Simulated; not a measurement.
# CH₂Li (doublet): one geometry, many settings at scale of all distances = 1.311

What do other methods and options give for CH₂Li (doublet) at this geometry, and how long do they take?

Method: the settings change from run to run; program: unnamed code, Gaussian basis.

35 further runs of the same task are left out: 19 for a known fault of the program, 13 that didn't finish, 3 set aside as unsound or not needed.

### Step 1. The system

The geometry derives from a PBE0/def2-TZVP stationary point (not a proven minimum). All distances are scaled together.

4 atoms, charge 0, spin multiplicity 2.

Atoms are counted from 1 here; the program's logs count them from 0.

No contacts short enough for the rule that draws bonds.

### Step 2. CISD/def2-mTZVP

Contents of in.yaml:

```yaml
crystal:
  periodic: [false, false, false]
  atoms:
    - {symbol: C, position_ang: [0.000000, 0.000000, 0.744662]}
    - {symbol: Li, position_ang: [0.000000, 0.000000, -1.758057]}
    - {symbol: H, position_ang: [0.000000, 1.148646, 1.616549]}
    - {symbol: H, position_ang: [0.000000, -1.148646, 1.616549]}
basis:
  gaussian: {orbitals: def2-mTZVP}
magnetization: {spin_polarized: false, initial_magnetization: 1}
correlation: {active_space: {ras: {orbitals: [3, 1, 27], electrons: 7, max_holes: 2, max_particles: 2}, fixed_orbitals: true}}
output: {forces: true}
```

Launch:

```bash
> dft run in.yaml --threads 1 --pin off --events-out ev --progress --plain --max-ram 2393MiB
```

Log:

```text
Functional definition: HF
  name "HF"
  cite "Fock, Z. Phys. 61, 126 (1930) doi:10.1007/BF01340294"
  parent pbe
  exchange = exact_x
  correlation = 0
348 factors; integrals over basis functions are off by at most 7.1e-4 eV
mean field evaluation 1: about -1258.8551 eV, gradient 1.5e1 eV
mean field evaluation 2: about -1258.8546 eV, gradient 1.5e1 eV
mean field evaluation 4: about -1259.4430 eV, gradient 7.6e0 eV
mean field evaluation 8: about -1259.7224 eV, gradient 6.0e-2 eV
mean field evaluation 16: about -1256.3229 eV, gradient 2.1e1 eV
mean field evaluation 32: about -1258.3267 eV, gradient 8.5e-2 eV
mean field -1259.72191017 eV, -46.2939263285 hartree, gradient 1.2e-6 eV, S^2 0.750000; 3 other end points of the search recorded, 0 dependent functions left out
reference -1259.72191017 eV, -46.2939263285 hartree; 6, 5 occupied and 27, 28 virtual orbitals, 348 factors
state -1263.81263176 eV, -46.4442575740 hartree
the calculation of the forces begins
Total energy: -1263.81263176 eV, -46.4442575740 hartree
Atom 0 at     0.000000     0.000000     0.744662 Å, force     0.000000    -0.000000     2.901565 eV/Å
Atom 1 at     0.000000     0.000000    -1.758057 Å, force    -0.000000    -0.000000     1.781036 eV/Å
Atom 2 at     0.000000     1.148646     1.616549 Å, force    -0.000000    -3.403403    -2.341301 eV/Å
Atom 3 at     0.000000    -1.148646     1.616549 Å, force    -0.000000     3.403403    -2.341301 eV/Å
Dipole moment:    -0.000000     0.000000    -1.772360 e Å
```

It took 1 s on 1 thread of Arm Neoverse V2, shared host.

From the report: 5,527 determinants.

### Step 3. MP2 on ROHF/cc-pVDZ

Edit in.yaml of step 2 so:

```diff
@@ -8,5 +8,5 @@
 basis:
-  gaussian: {orbitals: def2-mTZVP}
+  gaussian: {orbitals: cc-pVDZ}
 magnetization: {spin_polarized: false, initial_magnetization: 1}
-correlation: {active_space: {ras: {orbitals: [3, 1, 27], electrons: 7, max_holes: 2, max_particles: 2}, fixed_orbitals: true}}
-output: {forces: true}
+correlation: {method: mp2, electrons: outside_noble_gas}
+accuracy: high
```

The command is unchanged.

Log:

```text
Functional definition: HF
  name "HF"
  cite "Fock, Z. Phys. 61, 126 (1930) doi:10.1007/BF01340294"
  parent pbe
  exchange = exact_x
  correlation = 0
813 factors; integrals over basis functions are off by at most 3.3e-9 eV
mean field evaluation 1: about -1258.8774 eV, gradient 1.3e1 eV
mean field evaluation 2: about -1258.8809 eV, gradient 1.4e1 eV
mean field evaluation 4: about -1259.3981 eV, gradient 6.8e0 eV
mean field evaluation 8: about -1259.6467 eV, gradient 4.4e-1 eV
mean field evaluation 16: about -1259.6482 eV, gradient 2.1e-5 eV
mean field evaluation 32: about -1258.3578 eV, gradient 1.1e0 eV
mean field -1259.64816556 eV, -46.2912162642 hartree, gradient 2.0e-8 eV, S^2 0.750000; 3 other end points of the search recorded, 0 dependent functions left out
mean field evaluation 64: about -1258.4618 eV, gradient 7.8e-1 eV
2 core orbitals not correlated: weight in the atoms' cores, before any rotation towards them, 1.000 or more for the frozen orbitals, at most 0.000 for the correlated occupied ones
reference -1259.64816556 eV, -46.2912162642 hartree; 4, 3 occupied and 32, 33 virtual orbitals, 813 factors
second order -3.86373423 eV of doubles, -0.06999393 eV of singles
Total energy: -1263.58189372 eV, -46.4357781078 hartree
```

Run time: 0.48 s. Hardware: 1 thread of Arm Neoverse V2, shared host.

### Step 4. BCCD(T) on UHF/cc-pVDZ

Edit in.yaml of step 3 so:

```diff
@@ -8,5 +8,4 @@
 basis:
-  gaussian: {orbitals: cc-pVDZ}
-magnetization: {spin_polarized: false, initial_magnetization: 1}
-correlation: {method: mp2, electrons: outside_noble_gas}
-accuracy: high
+  gaussian: {orbitals: cc-pVDZ, fitting: {mean_field: def2-universal-jkfit}}
+magnetization: {spin_polarized: true, initial_magnetization: 1}
+correlation: {method: bccd_t, electrons: outside_noble_gas}
```

Launched as before.

Log:

```text
Functional definition: HF
  name "HF"
  cite "Fock, Z. Phys. 61, 126 (1930) doi:10.1007/BF01340294"
  parent pbe
  exchange = exact_x
  correlation = 0
162 factors; integrals over basis functions are off by at most 4.3e-1 eV
mean field evaluation 1: about -1258.8790 eV, gradient 1.1e1 eV
mean field evaluation 2: about -1259.5809 eV, gradient 5.0e0 eV
mean field evaluation 4: about -1259.7853 eV, gradient 5.6e-1 eV
mean field evaluation 8: about -1259.8060 eV, gradient 2.4e-6 eV
mean field evaluation 16: about -1258.2342 eV, gradient 1.8e0 eV
mean field evaluation 32: about -1258.2492 eV, gradient 1.4e0 eV
mean field evaluation 64: about -1256.7877 eV, gradient 1.4e0 eV
mean field evaluation 96: about -1257.0598 eV, gradient 2.7e-3 eV
mean field evaluation 128: about -1256.0261 eV, gradient 2.4e-1 eV
mean field evaluation 160: about -1258.1431 eV, gradient 3.0e0 eV
mean field evaluation 192: about -1256.7085 eV, gradient 6.6e-2 eV
mean field -1259.80602656 eV, -46.2970175489 hartree, gradient 2.4e-6 eV, S^2 0.802976; 7 other end points of the search recorded, 0 dependent functions left out
determinant -1259.80602656 eV, -46.2970175489 hartree, with singles and doubles -1264.29572896 eV, -46.4620110688 hartree
determinant -1258.35227472 eV, -46.2435931543 hartree, with singles and doubles -1262.61598136 eV, -46.4002814832 hartree
determinant -1257.85062218 eV, -46.2251577635 hartree, with singles and doubles -1262.23059781 eV, -46.3861188990 hartree
determinant -1257.05984537 eV, -46.1960972515 hartree, with singles and doubles -1261.37500258 eV, -46.3546763540 hartree
determinant -1256.89249964 eV, -46.1899474093 hartree, with singles and doubles -1261.15894319 eV, -46.3467363180 hartree
determinant -1256.74643692 eV, -46.1845797034 hartree, with singles and doubles -1260.41755519 eV, -46.3194908115 hartree
determinant -1259.80602656 eV, -46.2970175489 hartree, with singles and doubles -1264.29525656 eV, -46.4619937085 hartree
determinant -1258.35227472 eV, -46.2435931543 hartree, with singles and doubles -1262.61656492 eV, -46.4003029286 hartree
determinant -1257.85062218 eV, -46.2251577635 hartree, with singles and doubles -1262.24587926 eV, -46.3866804818 hartree
2 core orbitals not correlated: weight in the atoms' cores, before any rotation towards them, 1.000 or more for the frozen orbitals, at most 0.000 for the correlated occupied ones
reference -1259.80602656 eV, -46.2970175489 hartree; 4, 3 occupied and 32, 33 virtual orbitals, 162 factors
second order -3.75054491 eV of doubles, -0.00000000 eV of singles
cycle   1  -4.47867053 eV  change    1.1e-2 eV  update   6.8e-3
cycle   2  -4.47781613 eV  change    8.5e-4 eV  update   3.7e-3
cycle   3  -4.47724608 eV  change    5.7e-4 eV  update   2.4e-3
cycle   4  -4.47736078 eV  change   -1.1e-4 eV  update   1.2e-3
cycle   5  -4.47798507 eV  change   -6.2e-4 eV  update   4.8e-4
cycle   6  -4.47828761 eV  change   -3.0e-4 eV  update   2.3e-4
cycle   7  -4.47832922 eV  change   -4.2e-5 eV  update   1.1e-4
cycle   8  -4.47835088 eV  change   -2.2e-5 eV  update   6.0e-5
cycle   9  -4.47834414 eV  change    6.7e-6 eV  update   3.1e-5
cycle  10  -4.47833870 eV  change    5.4e-6 eV  update   1.5e-5
cycle  11  -4.47834264 eV  change   -3.9e-6 eV  update   7.0e-6
perturbative correction -0.16660557 eV, -0.0061226418 hartree
Total energy: -1264.45097477 eV, -46.4677162473 hartree
```

It took 1.3 s on 1 thread of Arm Neoverse V2, shared host.

From the report: ⟨S²⟩ of the determinant 0.803 (pure doublet: 0.75); correlation -4.6449 eV; largest double amplitude 0.06.

### Step 5. MRCISD+Q(relaxed)(3,3)/6-31G

Contents of in.yaml:

```yaml
crystal:
  periodic: [false, false, false]
  atoms:
    - {symbol: C, position_ang: [0.000000, 0.000000, 0.744662]}
    - {symbol: Li, position_ang: [0.000000, 0.000000, -1.758057]}
    - {symbol: H, position_ang: [0.000000, 1.148646, 1.616549]}
    - {symbol: H, position_ang: [0.000000, -1.148646, 1.616549]}
basis:
  gaussian: {orbitals: 6-31G}
magnetization: {spin_polarized: false, initial_magnetization: 1}
correlation: {method: fic_mrcisd_q_relaxed, electrons: outside_noble_gas, active_space: {window: {electrons: 3, orbitals: 3}}}
```

Launched as before.

Log:

```text
Functional definition: HF
  name "HF"
  cite "Fock, Z. Phys. 61, 126 (1930) doi:10.1007/BF01340294"
  parent pbe
  exchange = exact_x
  correlation = 0
317 factors; integrals over basis functions are off by at most 2.9e-4 eV
mean field evaluation 1: about -1258.4047 eV, gradient 1.2e1 eV
mean field evaluation 2: about -1258.4091 eV, gradient 1.2e1 eV
mean field evaluation 4: about -1258.8232 eV, gradient 7.0e0 eV
mean field evaluation 8: about -1259.0765 eV, gradient 3.9e-1 eV
mean field evaluation 16: about -1259.0773 eV, gradient 1.3e-6 eV
mean field evaluation 32: about -1257.9360 eV, gradient 2.4e0 eV
mean field -1259.07731299 eV, -46.2702378192 hartree, gradient 8.2e-7 eV, S^2 0.750000; 3 other end points of the search recorded, 0 dependent functions left out
reference -1259.07731299 eV, -46.2702378192 hartree; 6, 5 occupied and 16, 17 virtual orbitals, 317 factors
state -1259.83572609 eV, -46.2981089866 hartree
contracted CI cycle   1: correlation 0.00000000 eV, 0.0000000000 hartree, residual 1.05e1 eV
contracted CI cycle   2: correlation -2.20203062 eV, -0.0809231327 hartree, residual 2.56e0 eV
contracted CI cycle   3: correlation -2.37266763 eV, -0.0871939270 hartree, residual 1.14e0 eV
contracted CI cycle   4: correlation -2.40896326 eV, -0.0885277668 hartree, residual 5.00e-1 eV
contracted CI cycle   5: correlation -2.41678859 eV, -0.0888153426 hartree, residual 2.06e-1 eV
contracted CI cycle   6: correlation -2.41836431 eV, -0.0888732492 hartree, residual 1.05e-1 eV
contracted CI cycle   7: correlation -2.41872358 eV, -0.0888864521 hartree, residual 5.09e-2 eV
contracted CI cycle   8: correlation -2.41880793 eV, -0.0888895520 hartree, residual 2.22e-2 eV
contracted CI cycle   9: correlation -2.41882395 eV, -0.0888901405 hartree, residual 8.91e-3 eV
contracted CI cycle  10: correlation -2.41882640 eV, -0.0888902306 hartree, residual 3.39e-3 eV
contracted CI cycle  11: correlation -2.41882677 eV, -0.0888902443 hartree, residual 1.32e-3 eV
contracted CI cycle  12: correlation -2.41882683 eV, -0.0888902463 hartree, residual 5.36e-4 eV
state -1259.83572609 eV, -46.2981089866 hartree; corrected -1262.45186511 eV, -46.3942503221 hartree
state -1259.50690979 eV, -46.2860252102 hartree
contracted CI cycle   1: correlation 0.00000000 eV, 0.0000000000 hartree, residual 1.10e1 eV
contracted CI cycle   2: correlation -2.43528975 eV, -0.0894952475 hartree, residual 3.16e0 eV
contracted CI cycle   3: correlation -2.66662150 eV, -0.0979965326 hartree, residual 1.34e0 eV
contracted CI cycle   4: correlation -2.71466135 eV, -0.0997619646 hartree, residual 5.15e-1 eV
contracted CI cycle   5: correlation -2.72175845 eV, -0.1000227782 hartree, residual 1.68e-1 eV
contracted CI cycle   6: correlation -2.72260596 eV, -0.1000539235 hartree, residual 7.88e-2 eV
contracted CI cycle   7: correlation -2.72279364 eV, -0.1000608205 hartree, residual 2.97e-2 eV
contracted CI cycle   8: correlation -2.72282189 eV, -0.1000618588 hartree, residual 1.23e-2 eV
contracted CI cycle   9: correlation -2.72282702 eV, -0.1000620475 hartree, residual 5.24e-3 eV
contracted CI cycle  10: correlation -2.72282799 eV, -0.1000620832 hartree, residual 2.32e-3 eV
contracted CI cycle  11: correlation -2.72282819 eV, -0.1000620903 hartree, residual 1.02e-3 eV
state -1259.50690979 eV, -46.2860252102 hartree; corrected -1262.46234711 eV, -46.3946355284 hartree
state -1259.50690979 eV, -46.2860252102 hartree; corrected -1262.46234711 eV, -46.3946355284 hartree
the orbitals are reached from a further start. From the first start the search ends at -1259.83571778 eV, -46.2981086813 hartree
WARN: the results are in doubt because another end's mean lies 0.329 eV lower, and its corrected mean 0.010 eV higher
Total energy: -1262.46234711 eV, -46.3946355284 hartree
In doubt: another end's mean lies 0.329 eV lower, and its corrected mean 0.010 eV higher
```

Wall time 0.54 s (1 thread of Arm Neoverse V2, shared host).

From the report: 5 determinants; active occupations 1.96, 1.00, 0.04. Mind the lines of doubt at the end of the log.

### Step 6. NEVPT4(SD)(9,7)/6-31G

Contents of in.yaml:

```yaml
crystal:
  periodic: [false, false, false]
  atoms:
    - {symbol: C, position_ang: [0.000000, 0.000000, 0.744662]}
    - {symbol: Li, position_ang: [0.000000, 0.000000, -1.758057]}
    - {symbol: H, position_ang: [0.000000, 1.148646, 1.616549]}
    - {symbol: H, position_ang: [0.000000, -1.148646, 1.616549]}
basis:
  gaussian: {orbitals: 6-31G, fitting: {mean_field: def2-universal-jkfit}}
magnetization: {spin_polarized: false, initial_magnetization: 1}
correlation: {method: fic_nevpt4_sd, electrons: valence, active_space: {window: {electrons: 9, orbitals: 7}, states: [{multiplicity: 2, weights: [0.5, 1, 1, 0.5]}, {multiplicity: 4, weights: [1]}], root: 2}}
accuracy: high
```

Launched as before.

Log:

```text
Functional definition: HF
  name "HF"
  cite "Fock, Z. Phys. 61, 126 (1930) doi:10.1007/BF01340294"
  parent pbe
  exchange = exact_x
  correlation = 0
162 factors; integrals over basis functions are off by at most 1.1e-1 eV
mean field evaluation 1: about -1258.4142 eV, gradient 1.2e1 eV
mean field evaluation 2: about -1255.0468 eV, gradient 2.4e1 eV
mean field evaluation 4: about -1258.9560 eV, gradient 4.6e0 eV
mean field evaluation 8: about -1259.0776 eV, gradient 1.8e-1 eV
mean field evaluation 16: about -1257.6952 eV, gradient 2.1e-8 eV
mean field -1259.07776207 eV, -46.2702543224 hartree, gradient 9.1e-9 eV, S^2 0.750000; 3 other end points of the search recorded, 0 dependent functions left out
reference -1259.07776207 eV, -46.2702543224 hartree; 6, 5 occupied and 16, 17 virtual orbitals, 162 factors
state -1259.48198075 eV, -46.2851090850 hartree
state -1258.86020785 eV, -46.2622593524 hartree
state -1257.72584495 eV, -46.2205722846 hartree
state -1256.57235625 eV, -46.1781823568 hartree
state -1259.48198075 eV, -46.2851090850 hartree; corrected -1262.10958732 eV, -46.3816718454 hartree
state -1258.86020785 eV, -46.2622593524 hartree; corrected -1260.67406975 eV, -46.3289175477 hartree
state -1257.72584495 eV, -46.2205722846 hartree; corrected -1260.11752010 eV, -46.3084647252 hartree
state -1256.57235625 eV, -46.1781823568 hartree; corrected -1258.51307555 eV, -46.2495024755 hartree
state -1258.45794002 eV, -46.2474762821 hartree
state -1258.45794002 eV, -46.2474762821 hartree; corrected -1260.23255208 eV, -46.3126920725 hartree
Total energy: -1260.11752010 eV, -46.3084647252 hartree
```

Run time: 4.8 s. Hardware: 1 thread of Arm Neoverse V2, shared host.

From the report: 345 determinants; active occupations (of the averaged states) 2.00, 1.99, 1.94, 1.41, 0.83, 0.76, 0.06.

### Step 7. CCSDT(Q)/B on ROHF/6-31G

Contents of in.yaml:

```yaml
crystal:
  periodic: [false, false, false]
  atoms:
    - {symbol: C, position_ang: [0.000000, 0.000000, 0.744662]}
    - {symbol: Li, position_ang: [0.000000, 0.000000, -1.758057]}
    - {symbol: H, position_ang: [0.000000, 1.148646, 1.616549]}
    - {symbol: H, position_ang: [0.000000, -1.148646, 1.616549]}
basis:
  gaussian: {orbitals: 6-31G}
magnetization: {spin_polarized: false, initial_magnetization: 1}
correlation: {method: ccsdt_q_b, electrons: outside_noble_gas}
```

The command is unchanged.

Log:

```text
Functional definition: HF
  name "HF"
  cite "Fock, Z. Phys. 61, 126 (1930) doi:10.1007/BF01340294"
  parent pbe
  exchange = exact_x
  correlation = 0
499 factors; integrals over basis functions are off by at most 2.1e-7 eV
mean field evaluation 1: about -1258.4047 eV, gradient 1.2e1 eV
mean field evaluation 2: about -1258.4092 eV, gradient 1.2e1 eV
mean field evaluation 4: about -1258.8233 eV, gradient 7.0e0 eV
mean field evaluation 8: about -1259.0765 eV, gradient 3.9e-1 eV
mean field evaluation 16: about -1259.0774 eV, gradient 4.7e-6 eV
mean field evaluation 32: about -1257.6948 eV, gradient 1.8e-6 eV
mean field evaluation 64: about -1256.1576 eV, gradient 5.8e-3 eV
mean field evaluation 96: about -1255.6510 eV, gradient 1.2e0 eV
mean field evaluation 128: about -1255.8996 eV, gradient 3.9e-2 eV
mean field evaluation 160: about -1255.4943 eV, gradient 1.2e-1 eV
mean field evaluation 192: about -1256.1576 eV, gradient 6.6e-4 eV
mean field evaluation 224: about -1255.8996 eV, gradient 2.7e-2 eV
mean field -1259.07735019 eV, -46.2702391861 hartree, gradient 4.7e-6 eV, S^2 0.750000; 6 other end points of the search recorded, 0 dependent functions left out
mean field evaluation 256: about -1257.6959 eV, gradient 9.6e-5 eV
determinant -1259.07735019 eV, -46.2702391861 hartree, with singles and doubles -1262.32988158 eV, -46.3897675100 hartree
determinant -1257.69481617 eV, -46.2194319981 hartree, with singles and doubles -1260.73683723 eV, -46.3312242101 hartree
determinant -1256.15756981 eV, -46.1629392362 hartree, with singles and doubles -1259.20533470 eV, -46.2749425303 hartree
determinant -1255.89964552 eV, -46.1534606936 hartree, with singles and doubles -1259.40293550 eV, -46.2822042255 hartree
determinant -1255.63593349 eV, -46.1437694552 hartree, with singles and doubles -1258.93435391 eV, -46.2649841697 hartree
2 core orbitals not correlated: weight in the atoms' cores, before any rotation towards them, 1.000 or more for the frozen orbitals, at most 0.000 for the correlated occupied ones
reference -1259.07735019 eV, -46.2702391861 hartree; 4, 3 occupied and 16, 17 virtual orbitals, 499 factors
second order -2.49674282 eV of doubles, -0.03322100 eV of singles
cycle   1  -2.89789843 eV  change   -3.7e-1 eV  update   8.5e-2
cycle   2  -3.20764857 eV  change   -3.1e-1 eV  update   4.4e-2
cycle   3  -3.35729714 eV  change   -1.5e-1 eV  update   2.8e-2
cycle   4  -3.36076341 eV  change   -3.5e-3 eV  update   1.3e-2
cycle   5  -3.36475226 eV  change   -4.0e-3 eV  update   9.5e-3
cycle   6  -3.37050460 eV  change   -5.8e-3 eV  update   4.6e-3
cycle   7  -3.37153043 eV  change   -1.0e-3 eV  update   3.5e-3
cycle   8  -3.37191451 eV  change   -3.8e-4 eV  update   2.1e-3
cycle   9  -3.37363188 eV  change   -1.7e-3 eV  update   1.6e-3
cycle  10  -3.37424497 eV  change   -6.1e-4 eV  update   1.0e-3
cycle  11  -3.37428030 eV  change   -3.5e-5 eV  update   6.3e-4
cycle  12  -3.37450778 eV  change   -2.3e-4 eV  update   4.0e-4
cycle  13  -3.37445051 eV  change    5.7e-5 eV  update   1.9e-4
cycle  14  -3.37455178 eV  change   -1.0e-4 eV  update   1.1e-4
cycle  15  -3.37460043 eV  change   -4.9e-5 eV  update   6.0e-5
cycle  16  -3.37460999 eV  change   -9.6e-6 eV  update   3.0e-5
cycle  17  -3.37460657 eV  change    3.4e-6 eV  update   1.7e-5
cycle  18  -3.37459787 eV  change    8.7e-6 eV  update   1.0e-5
cycle  19  -3.37459370 eV  change    4.2e-6 eV  update   6.3e-6
cycle  20  -3.37459661 eV  change   -2.9e-6 eV  update   3.4e-6
cycle  21  -3.37460038 eV  change   -3.8e-6 eV  update   2.1e-6
cycle  22  -3.37460238 eV  change   -2.0e-6 eV  update   1.5e-6
cycle  23  -3.37460353 eV  change   -1.2e-6 eV  update   9.9e-7
cycle  24  -3.37460351 eV  change    1.6e-8 eV  update   7.0e-7
perturbative correction -0.00582687 eV, -0.0002141334 hartree
Total energy: -1262.45778057 eV, -46.3944677112 hartree
```

Wall time 2.6 s (1 thread of Arm Neoverse V2, shared host).

From the report: correlation -3.3804 eV; T1 0.042; largest double amplitude 0.08.

### Step 8. NEVPT2(7,7)/6-31G

Edit in.yaml of step 7 so:

```diff
@@ -10,2 +10,2 @@
 magnetization: {spin_polarized: false, initial_magnetization: 1}
-correlation: {method: ccsdt_q_b, electrons: outside_noble_gas}
+correlation: {method: sc_nevpt2, electrons: valence, active_space: {window: {electrons: 7, orbitals: 7}}}
```

Same command.

Log:

```text
Functional definition: HF
  name "HF"
  cite "Fock, Z. Phys. 61, 126 (1930) doi:10.1007/BF01340294"
  parent pbe
  exchange = exact_x
  correlation = 0
317 factors; integrals over basis functions are off by at most 2.9e-4 eV
mean field evaluation 1: about -1258.4047 eV, gradient 1.2e1 eV
mean field evaluation 2: about -1258.4091 eV, gradient 1.2e1 eV
mean field evaluation 4: about -1258.8232 eV, gradient 7.0e0 eV
mean field evaluation 8: about -1259.0765 eV, gradient 3.9e-1 eV
mean field evaluation 16: about -1259.0773 eV, gradient 1.3e-6 eV
mean field evaluation 32: about -1257.9360 eV, gradient 2.4e0 eV
mean field -1259.07731299 eV, -46.2702378192 hartree, gradient 8.2e-7 eV, S^2 0.750000; 3 other end points of the search recorded, 0 dependent functions left out
reference -1259.07731299 eV, -46.2702378192 hartree; 6, 5 occupied and 16, 17 virtual orbitals, 317 factors
state -1261.44361927 eV, -46.3571979710 hartree
state -1261.44361927 eV, -46.3571979710 hartree; corrected -1262.20089672 eV, -46.3850274040 hartree
Total energy: -1262.20089672 eV, -46.3850274040 hartree
```

Wall time 1.6 s (1 thread of Arm Neoverse V2, shared host).

From the report: 321 determinants; active occupations 1.96, 1.94, 1.93, 1.00, 0.07, 0.06, 0.05.

(Part 1 of 2 ends here.)
